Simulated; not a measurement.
YN (rock salt, Fm-3m) is relaxed with DFT-r²SCAN with PAW potentials. What lattice parameters of the conventional cell result?

a = 4.896 Å.

Is it a metal or does it have a gap at this level?

A gap of 0.58 eV, indirect.

Measured, for comparison: a (Å) 4.877 [temperature not stated; as given in G. Soto, M.G. Moreno-Armenta, A. Reyes-Serrato, Computational Materials Science (2007), arXiv:cond-mat/0703568] against 4.896. The calculation is for a static lattice.

The r²SCAN relaxation kept the symmetry of its start. No spin polarisation was allowed. Scalar-relativistic: spin–orbit coupling is off unless named, which matters more the heavier the elements.

Potentials: the later of the program's two PAW sets.
